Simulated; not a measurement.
# MgNH (triplet): correlated methods under varied settings at scale of all distances = 2.039, part 2 of 2

Gaussian basis; the settings change from run to run.

## 7. MRCISD+Q(2,5)/def2-SVP

Input file in.yaml:

```yaml
crystal:
  periodic: [false, false, false]
  atoms:
    - {symbol: N, position_ang: [0.000000, 0.000000, 0.591786]}
    - {symbol: Mg, position_ang: [0.000000, 0.000000, -3.245001]}
    - {symbol: H, position_ang: [0.000000, 0.000000, 2.653215]}
basis:
  gaussian: {orbitals: def2-SVP, fitting: {mean_field: def2-universal-jkfit}}
magnetization: {spin_polarized: false, initial_magnetization: 2}
correlation: {method: fic_mrcisd_q, electrons: outside_noble_gas, active_space: {window: {electrons: 2, orbitals: 5}}}
accuracy: high
```

Run with:

```
$ dft run in.yaml --threads 1 --pin off --events-out ev --progress --plain --max-ram 2393MiB
```

The program printed (excerpt; [...] marks lines left out):

```text
Functional definition: HF
  name "HF"
  cite "Fock, Z. Phys. 61, 126 (1930) doi:10.1007/BF01340294"
  parent pbe
[...]
207 factors; integrals over basis functions are off by at most 5.8e-1 eV
[...]
mean field -6918.73865342 eV, -254.2589558237 hartree, gradient 2.7e-8 eV, S^2 2.000000; 9 other end points of the search recorded, 0 dependent functions left out
reference -6918.73865342 eV, -254.2589558237 hartree; 11, 9 occupied and 26, 28 virtual orbitals, 207 factors
state -6918.84152219 eV, -254.2627361812 hartree
contracted CI cycle   1: correlation 0.00000000 eV, 0.0000000000 hartree, residual 1.69e1 eV
contracted CI cycle   2: correlation -4.65398154 eV, -0.1710306669 hartree, residual 4.10e0 eV
contracted CI cycle   3: correlation -5.20965201 eV, -0.1914511800 hartree, residual 2.30e0 eV
contracted CI cycle   4: correlation -5.35270859 eV, -0.1967084123 hartree, residual 8.12e-1 eV
[...]
contracted CI cycle  25: correlation -3.70124693 eV, -0.1360183158 hartree, residual 2.35e-5 eV
contracted CI cycle  26: correlation -3.70124693 eV, -0.1360183158 hartree, residual 1.50e-5 eV
contracted CI cycle  27: correlation -3.70124693 eV, -0.1360183158 hartree, residual 7.76e-6 eV
contracted CI cycle  28: correlation -3.70124693 eV, -0.1360183158 hartree, residual 3.89e-6 eV
contracted CI cycle  29: correlation -3.70124693 eV, -0.1360183158 hartree, residual 1.57e-6 eV
contracted CI cycle  30: correlation -3.70124693 eV, -0.1360183158 hartree, residual 5.56e-7 eV
contracted CI cycle  31: correlation -3.70124693 eV, -0.1360183158 hartree, residual 2.18e-7 eV
state -6917.91760153 eV, -254.2287827232 hartree; corrected -6922.08526576 eV, -254.3819415589 hartree
state -6918.84152219 eV, -254.2627361812 hartree; corrected -6925.72065904 eV, -254.5155397976 hartree
WARN: 1 active orbitals are nearly empty or full. The corrections depend on them more than the energy does, and are more stable in an active space without them
Total energy: -6925.72065904 eV, -254.5155397976 hartree
```

Run time: 3.4 s. Hardware: 1 thread of INTEL XEON PLATINUM 8581C at 2.10GHz, shared host.

From the report: 8 determinants; active occupations 1.00, 1.00, 0.00, 0.00, 0.00. The report marks this result as in doubt.

## 8. CISDT/6-31G

Input file in.yaml:

```yaml
crystal:
  periodic: [false, false, false]
  atoms:
    - {symbol: N, position_ang: [0.000000, 0.000000, 0.591786]}
    - {symbol: Mg, position_ang: [0.000000, 0.000000, -3.245001]}
    - {symbol: H, position_ang: [0.000000, 0.000000, 2.653215]}
basis:
  gaussian: {orbitals: 6-31G}
magnetization: {spin_polarized: false, initial_magnetization: 2}
correlation: {active_space: {ras: {orbitals: [3, 2, 13], electrons: 8, max_holes: 3, max_particles: 3}, fixed_orbitals: true}}
```

The command is unchanged.

The program printed:

```text
Functional definition: HF
  name "HF"
  cite "Fock, Z. Phys. 61, 126 (1930) doi:10.1007/BF01340294"
  parent pbe
  exchange = exact_x
  correlation = 0
296 factors; integrals over basis functions are off by at most 2.3e-4 eV
mean field evaluation 1: about -6921.0956 eV, gradient 6.8e0 eV
mean field evaluation 2: about -6921.1061 eV, gradient 6.8e0 eV
mean field evaluation 4: about -6921.6153 eV, gradient 1.0e0 eV
mean field evaluation 8: about -6921.6414 eV, gradient 8.3e-2 eV
mean field evaluation 16: about -6917.8697 eV, gradient 1.9e1 eV
mean field evaluation 32: about -6920.8628 eV, gradient 2.3e-1 eV
mean field evaluation 64: about -6920.5422 eV, gradient 4.4e-1 eV
mean field evaluation 96: about -6920.7152 eV, gradient 3.8e0 eV
mean field -6921.64147753 eV, -254.3656326423 hartree, gradient 6.9e-6 eV, S^2 2.000000; 9 other end points of the search recorded, 0 dependent functions left out
reference -6921.64147753 eV, -254.3656326423 hartree; 11, 9 occupied and 13, 15 virtual orbitals, 296 factors
state -6926.39362414 eV, -254.5402708088 hartree
Total energy: -6926.39362414 eV, -254.5402708088 hartree
```

Run time: 2.1 s. Hardware: 1 thread of INTEL XEON PLATINUM 8581C at 2.10GHz, shared host.

From the report: 46,900 determinants.

## 9. CCSD on UHF/6-31G

Input file in.yaml:

```yaml
crystal:
  periodic: [false, false, false]
  atoms:
    - {symbol: N, position_ang: [0.000000, 0.000000, 0.591786]}
    - {symbol: Mg, position_ang: [0.000000, 0.000000, -3.245001]}
    - {symbol: H, position_ang: [0.000000, 0.000000, 2.653215]}
basis:
  gaussian: {orbitals: 6-31G}
magnetization: {spin_polarized: true, initial_magnetization: 2}
correlation: {method: ccsd, electrons: outside_noble_gas}
scf: {omitted_lower_state_checks: [cluster_reference]}
output: {forces: true}
```

The command is unchanged.

The program printed (excerpt; [...] marks lines left out):

```text
Functional definition: HF
  name "HF"
  cite "Fock, Z. Phys. 61, 126 (1930) doi:10.1007/BF01340294"
  parent pbe
[...]
296 factors; integrals over basis functions are off by at most 2.3e-4 eV
[...]
mean field -6924.68872442 eV, -254.4776168997 hartree, gradient 4.5e-7 eV, S^2 2.909889; 8 other end points of the search recorded, 0 dependent functions left out
6 core orbitals not correlated: weight in the atoms' cores, before any rotation towards them, 1.000 or more for the frozen orbitals, at most 0.000 for the correlated occupied ones
reference -6924.68872442 eV, -254.4776168997 hartree; 5, 3 occupied and 13, 15 virtual orbitals, 296 factors
second order -1.29081676 eV of doubles, -0.00000000 eV of singles
cycle   1  -1.66132373 eV  change   -3.7e-1 eV  update   7.9e-2
[...]
cycle  27  -2.04715648 eV  change   -1.6e-7 eV  update   1.4e-7
[...]
Total energy: -6926.73588089 eV, -254.5528485126 hartree
Atom 0 at     0.000000     0.000000     0.591786 Å, force     0.000000     0.000000     0.954777 eV/Å
Atom 1 at     0.000000     0.000000    -3.245001 Å, force    -0.000000    -0.000000    -0.043233 eV/Å
Atom 2 at     0.000000     0.000000     2.653215 Å, force     0.000000     0.000000    -0.911544 eV/Å
Dipole moment:    -0.000000     0.000000     0.081694 e Å
Checks for a lower state left out: cluster_reference
```

It took 0.69 s on 1 thread of INTEL XEON PLATINUM 8581C at 2.10GHz, shared host.

From the report: ⟨S²⟩ of the determinant 2.910 (pure triplet: 2.00); correlation -2.0472 eV; T1 0.043; largest double amplitude 0.21. The determinant of CCSD (⟨S²⟩ 2.91) is far from a pure spin state, so its energy mixes those of several spin states; that is harmless only where they are near-degenerate.

## 10. NEVPT2(2,3)/6-31G

Input file in.yaml:

```yaml
crystal:
  periodic: [false, false, false]
  atoms:
    - {symbol: N, position_ang: [0.000000, 0.000000, 0.591786]}
    - {symbol: Mg, position_ang: [0.000000, 0.000000, -3.245001]}
    - {symbol: H, position_ang: [0.000000, 0.000000, 2.653215]}
basis:
  gaussian: {orbitals: 6-31G, point_charges: [{charge: 0.50, position_ang: [3.488, -0.295, 0.502]}]}
magnetization: {spin_polarized: false, initial_magnetization: 2}
correlation: {method: sc_nevpt2, electrons: all, active_space: {window: {electrons: 2, orbitals: 3}, states: [{multiplicity: 3, weights: [0.5, 0.5]}], root: 1}}
output: {forces: true}
```

Same command.

The program printed (excerpt; [...] marks lines left out):

```text
Functional definition: HF
  name "HF"
  cite "Fock, Z. Phys. 61, 126 (1930) doi:10.1007/BF01340294"
  parent pbe
[...]
489 factors; integrals over basis functions are off by at most 5.0e-8 eV
[...]
mean field -6921.68727298 eV, -254.3673155938 hartree, gradient 1.3e-6 eV, S^2 2.000000; 18 other end points of the search recorded, 0 dependent functions left out
reference -6921.68727298 eV, -254.3673155938 hartree; 11, 9 occupied and 13, 15 virtual orbitals, 489 factors
state -6920.99613890 eV, -254.3419168850 hartree
state -6920.38078025 eV, -254.3193028714 hartree
state -6920.99613890 eV, -254.3419168850 hartree; corrected -6922.80157373 eV, -254.4082653913 hartree
state -6920.38078025 eV, -254.3193028714 hartree; corrected -6922.11423977 eV, -254.3830063341 hartree
state -6921.27668015 eV, -254.3522265855 hartree
state -6918.82815658 eV, -254.2622450042 hartree
state -6921.27668015 eV, -254.3522265855 hartree; corrected -6924.85705496 eV, -254.4838029332 hartree
state -6918.82815658 eV, -254.2622450042 hartree; corrected -6921.75502969 eV, -254.3698056070 hartree
state -6921.27668015 eV, -254.3522265855 hartree; corrected -6924.85705496 eV, -254.4838029332 hartree
state -6918.82815658 eV, -254.2622450042 hartree; corrected -6921.75502969 eV, -254.3698056070 hartree
[...]
WARN: the results are in doubt because another end's mean lies 0.636 eV lower, and its corrected mean 0.848 eV higher
Total energy: -6921.75502969 eV, -254.3698056070 hartree
Atom 0 at     0.000000     0.000000     0.591786 Å, force     0.028079    -0.002375     0.016788 eV/Å
Atom 1 at     0.000000     0.000000    -3.245001 Å, force     0.017016    -0.001439    -0.073626 eV/Å
Atom 2 at     0.000000     0.000000     2.653215 Å, force    -0.030623     0.002590     0.093281 eV/Å
Dipole moment:    -0.154522     0.013069     0.234301 e Å
In doubt: another end's mean lies 0.636 eV lower, and its corrected mean 0.848 eV higher
```

Run time: 0.97 s. Hardware: 1 thread of INTEL XEON PLATINUM 8581C at 2.10GHz, shared host.

From the report: 9 determinants; active occupations (of the averaged states) 1.00, 0.50, 0.50. Mind the lines of doubt at the end of the log.

## 11. The runs in one table

Where basis and cores are those of an earlier FCI/6-31G run (-6926.8078 eV), and the records show the same count of frozen orbitals and kind of state, the miss against it is given; a blank cell means that this couldn't be shown. † marks a result that the program doubts.

```csv
level,correlated,functions,energy (eV),from FCI (meV),time
MP2 on ROHF/6-31G*,outside noble gas,36,-6926.1143,,0.51 s
MP2 on UHF/aug-cc-pVDZ,outside noble gas,59,-6928.0620,,0.78 s
"NEVPT4(SD)(2,4)/6-31G (mean of several states, beside a point charge) †",outside noble gas,24,-6923.3190,,1.6 s
BCCD(T) on ROHF/6-31G †,all,24,-6926.8758,,6.5 s
"BCCD(T)/6-31G (beside a point charge, on r2SCAN orbitals) †",outside noble gas,24,-6926.7589,,4 s
"MRCISD+Q(2,5)/def2-SVP †",outside noble gas,37,-6925.7207,,3.4 s
CISDT/6-31G,outside noble gas,24,-6926.3936,414.1,2.1 s
CCSD on UHF/6-31G,outside noble gas,24,-6926.7359,71.9,0.69 s
"NEVPT2(2,3)/6-31G (excited root 1 of an average, beside a point charge) †",all,24,-6921.7550,,0.97 s
```

## 12. Outcome

The summary covers parts 1 to 2.

| quantity | value |
| --- | --- |
| runs | 9 |
| quickest | MP2 on ROHF/6-31G*, 0.51 s |
| slowest | BCCD(T) on ROHF/6-31G †, 6.5 s |

What this shows: Total energies in different bases, with other cores or another treatment of relativity can't be set against each other. BCCD(T) on ROHF/6-31G † took 13 times as long as MP2 on ROHF/6-31G*; the jobs differ in more than the method. Among the correlated runs with a miss given, it spans +72 to +414 meV.

Hardware used for the timed runs behind this: one thread of Intel Xeon Platinum 8581C. The machines were shared, and the program was a development build.
